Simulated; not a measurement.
## Data sheet: SiNi₃ (DFT)

SiNi₃:
```cif
data_Ni3Si
_chemical_formula_sum 'Si1 Ni3'
_space_group_name_H-M_alt 'Pm-3m'
_space_group_IT_number 221
_space_group_name_Hall '-P 4 2 3'
_cell_length_a 3.50612
_cell_length_b 3.50612
_cell_length_c 3.50612
_cell_angle_alpha 90.000
_cell_angle_beta 90.000
_cell_angle_gamma 90.000
loop_
_atom_site_label
_atom_site_type_symbol
_atom_site_symmetry_multiplicity
_atom_site_Wyckoff_symbol
_atom_site_fract_x
_atom_site_fract_y
_atom_site_fract_z
_atom_site_occupancy
Si1 Si 1 a 0.00000 0.00000 0.00000 1
Ni1 Ni 3 c 0.00000 0.50000 0.50000 1
```

Space group Pm-3m (No. 221), Cu3Au type; conventional cell a = b = c = 3.5061 Å, α = β = γ = 90.00°.

Method: PBE in a plane-wave PAW code. Geometry: relaxed at this level of theory. Other levels are named where they apply.

### Cell and energy

- Volume per atom = 10.78 Å³
- Density = 7.87 g/cm³
- Formation energy from the elements (no fitted shifts) = -0.46 eV/atom

### Electronic structure

- Electronic character = metallic (no gap)
- Density of states at the Fermi level = 0.54 states/eV per atom (mean over ±0.08 eV)

### Magnetism

Magnetic order: non-magnetic (starting moments vanished)

### Mechanics

Bulk modulus (Birch–Murnaghan fit): 213 GPa
Pressure derivative B′: 4.7
Elastic constants (relaxed ions, GPa): C11 = 322, C12 = 160, C44 = 130
Mechanical stability: stable (all eigenvalues of C positive)
Hill bulk and shear moduli: 214 and 108 GPa
Young's modulus: 277 GPa
Poisson's ratio: 0.28
Debye temperature from the elastic constants: 556 K

### Phonons

Highest zone-centre frequency: 319 cm⁻¹
Zone-centre stability: no imaginary mode at Γ

### Charges

* **Bader charges**: Si +0.42, Ni -0.14 e

Measured values beside these (the calculation is for a static lattice, so differences also hold thermal and zero-point effects unless the basis says static lattice):

| quantity | measured | PBE | basis and source |
|---|---|---|---|
| a (Å) | 3.510 | 3.506 | temperature not stated; as given in Metallic Nickel Silicides: Experiments and Theory for NiSi and First Principles Calculations for Other Phases, arXiv:1602.05840 |

Symmetry was held in the PBE relaxation. The workflow began spin-polarised and lost its moments. As this level gives no gap, shear constants depend on the k-mesh and smearing (Fermi–Dirac, 0.1 eV here). As this level gives no gap, phonon frequencies hold no LO–TO term and depend on the k-mesh and smearing (Fermi–Dirac, 0.1 eV here). The references are the lowest solids computed at this level, not always the standard phases.

Potentials: the later of the program's two PAW sets.
